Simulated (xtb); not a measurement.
xtb input (GFN2-xTB):

```bash
xtb mol.xyz --gfn 2 --sp --chrg -1 --uhf 0
```
mol.xyz:
```
11

O      0.08242012    -0.65307308    -0.27251841
C      0.05944358     0.81611492     0.02420122
C      1.27962424    -1.22791635     0.11217570
C     -1.41575988     1.14327758     0.16617260
H      0.38802558     1.28228298    -0.93384472
H      1.20119300    -2.32198246    -0.00706601
H      2.13924714    -0.88864672    -0.50001802
H      1.53362274    -0.98388112     1.15823764
H     -2.08405563     0.76161145    -0.64762280
H     -1.83735447     0.75179719     1.10337251
H     -1.53988680     2.23454646     0.19179143
```

Output:

```
-----------------------------------------------------------
     |                   =====================                   |
     |                           x T B                           |
     |                   =====================                   |
     |                         S. Grimme                         |
     |          Mulliken Center for Theoretical Chemistry        |
     |                    University of Bonn                     |
      -----------------------------------------------------------

   xtb is free software: you can redistribute it and/or modify it under
   the terms of the GNU Lesser General Public License as published by
   the Free Software Foundation, either version 3 of the License, or
   (at your option) any later version.

   xtb is distributed in the hope that it will be useful,
   but WITHOUT ANY WARRANTY; without even the implied warranty of
   MERCHANTABILITY or FITNESS FOR A PARTICULAR PURPOSE.  See the
   GNU Lesser General Public License for more details.

   Cite this work as:
   * C. Bannwarth, E. Caldeweyher, S. Ehlert, A. Hansen, P. Pracht,
     J. Seibert, S. Spicher, S. Grimme, WIREs Comput. Mol. Sci., 2020, 11,
     e01493. DOI: 10.1002/wcms.1493

   for GFN2-xTB:
   * C. Bannwarth, S. Ehlert and S. Grimme., J. Chem. Theory Comput., 2019,
     15, 1652-1671. DOI: 10.1021/acs.jctc.8b01176
   for GFN1-xTB:
   * S. Grimme, C. Bannwarth, P. Shushkov, J. Chem. Theory Comput., 2017,
     13, 1989-2009. DOI: 10.1021/acs.jctc.7b00118
   for GFN0-xTB:
   * P. Pracht, E. Caldeweyher, S. Ehlert, S. Grimme, ChemRxiv, 2019, preprint.
     DOI: 10.26434/chemrxiv.8326202.v1
   for GFN-FF:
   * S. Spicher and S. Grimme, Angew. Chem. Int. Ed., 2020, 59, 15665-15673.
     DOI: 10.1002/anie.202004239

   for ALPB and GBSA implicit solvation:
   * S. Ehlert, M. Stahn, S. Spicher, S. Grimme, J. Chem. Theory Comput.,
     2021, 17, 4250-4261. DOI: 10.1021/acs.jctc.1c00471

   for ddCOSMO and CPCM-X implicit solvation:
   * M. Stahn, S. Ehlert, S. Grimme, J. Phys. Chem. A,
     2023, XX, XXXX-XXXX. DOI: 10.1021/acs.jpca.3c04382

   for DFT-D4:
   * E. Caldeweyher, C. Bannwarth and S. Grimme, J. Chem. Phys., 2017,
     147, 034112. DOI: 10.1063/1.4993215
   * E. Caldeweyher, S. Ehlert, A. Hansen, H. Neugebauer, S. Spicher,
     C. Bannwarth and S. Grimme, J. Chem. Phys., 2019, 150, 154122.
     DOI: 10.1063/1.5090222
   * E. Caldeweyher, J.-M. Mewes, S. Ehlert and S. Grimme, Phys. Chem. Chem. Phys.
     2020, 22, 8499-8512. DOI: 10.1039/D0CP00502A

   for sTDA-xTB:
   * S. Grimme and C. Bannwarth, J. Chem. Phys., 2016, 145, 054103.
     DOI: 10.1063/1.4959605

   in the mass-spec context:
   * V. Asgeirsson, C. Bauer and S. Grimme, Chem. Sci., 2017, 8, 4879.
[...]
         :::::::::::::::::::::::::::::::::::::::::::::::::::::
         :: total energy             -14.135640775221 Eh    ::
         :: gradient norm              0.032211008112 Eh/a0 ::
         :: HOMO-LUMO gap              8.071219716740 eV    ::
         ::.................................................::
         :: SCC energy               -14.266668005112 Eh    ::
         :: -> isotropic ES            0.155864445045 Eh    ::
         :: -> anisotropic ES          0.003906038814 Eh    ::
         :: -> anisotropic XC          0.001033971592 Eh    ::
         :: -> dispersion             -0.005734590787 Eh    ::
         :: repulsion energy           0.131027229891 Eh    ::
         :: add. restraining           0.000000000000 Eh    ::
         :: total charge              -1.000000000000 e     ::
         :::::::::::::::::::::::::::::::::::::::::::::::::::::

           -------------------------------------------------
          |                Property Printout                |
           -------------------------------------------------

    * Orbital Energies and Occupations

         #    Occupation            Energy/Eh            Energy/eV
      -------------------------------------------------------------
         1        2.0000           -0.4521216             -12.3029
         2        2.0000           -0.4103601             -11.1665
         3        2.0000           -0.3682570             -10.0208
         4        2.0000           -0.3411496              -9.2832
         5        2.0000           -0.3235462              -8.8041
         6        2.0000           -0.3142370              -8.5508
         7        2.0000           -0.2793404              -7.6012
         8        2.0000           -0.2614888              -7.1155
         9        2.0000           -0.2535759              -6.9002
        10        2.0000           -0.2119592              -5.7677
        11        2.0000           -0.2079836              -5.6595
        12        2.0000           -0.1557693              -4.2387
        13        2.0000           -0.0433247              -1.1789 (HOMO)
        14                          0.2532872               6.8923 (LUMO)
Note: The following floating-point exceptions are signalling: IEEE_UNDERFLOW_FLAG IEEE_DENORMAL
normal termination of xtb
        15                          0.3040572               8.2738
        16                          0.3357884               9.1373
        17                          0.3509507               9.5499
        18                          0.3629458               9.8763
        19                          0.3736762              10.1682
        20                          0.3906933              10.6313
        21                          0.4283637              11.6564
        22                          0.4542216              12.3600
        23                          0.4746462              12.9158
      -------------------------------------------------------------
                  HL-Gap            0.2966119 Eh            8.0712 eV
             Fermi-level            0.1049813 Eh            2.8567 eV

     #   Z          covCN         q      C6AA      α(0)
     1   8 O        1.687    -0.429    21.410     6.247
     2   6 C        2.752    -0.208    33.480     9.475
     3   6 C        3.640     0.100    19.262     6.311
     4   6 C        3.743    -0.034    21.261     6.578
     5   1 H        0.921    -0.150     7.692     4.337
     6   1 H        0.923    -0.034     3.726     3.019
     7   1 H        0.922    -0.037     3.795     3.047
     8   1 H        0.923    -0.021     3.447     2.904
     9   1 H        0.920    -0.074     4.733     3.403
    10   1 H        0.923    -0.054     4.196     3.204
    11   1 H        0.923    -0.059     4.314     3.248

 Mol. C6AA /au·bohr⁶  :       1165.363299
 Mol. C8AA /au·bohr⁸  :      22929.119247
 Mol. α(0) /au        :         51.772032

Wiberg/Mayer (AO) data.
largest (>0.10) Wiberg bond orders for each atom

 ---------------------------------------------------------------------------
     #   Z sym  total        # sym  WBO       # sym  WBO       # sym  WBO
 ---------------------------------------------------------------------------
     1   8 O    1.956 --     3 C    1.057     2 C    0.819
     2   6 C    2.836 --     4 C    1.002     5 H    0.956     1 O    0.819
     3   6 C    3.990 --     1 O    1.057     6 H    0.976     8 H    0.970
                             7 H    0.968
     4   6 C    3.951 --     2 C    1.002    11 H    0.985    10 H    0.985
                             9 H    0.964
     5   1 H    0.977 --     2 C    0.956
     6   1 H    0.999 --     3 C    0.976
     7   1 H    0.999 --     3 C    0.968
     8   1 H    1.000 --     3 C    0.970
     9   1 H    0.995 --     4 C    0.964
    10   1 H    0.997 --     4 C    0.985
    11   1 H    0.996 --     4 C    0.985
 ---------------------------------------------------------------------------

Topologies differ in total number of bonds
Writing topology from bond orders to xtbtopo.mol

molecular dipole:
                 x           y           z       tot (Debye)
 q only:        0.497      -0.642       0.433
   full:        0.229      -0.821       0.048       2.171
molecular quadrupole (traceless):
                xx          xy          yy          xz          yz          zz
 q only:       -0.581       2.296      -1.755       0.625       0.278       2.336
  q+dip:        0.137       0.772      -2.793      -0.065      -1.089       2.656
   full:        0.277       0.357      -2.180      -0.160      -1.149       1.903

           -------------------------------------------------
          | TOTAL ENERGY              -14.135640775221 Eh   |
          | GRADIENT NORM               0.032211008112 Eh/α |
          | HOMO-LUMO GAP               8.071219716740 eV   |
           -------------------------------------------------

------------------------------------------------------------------------
------------------------------------------------------------------------
 total:
 SCF:
```
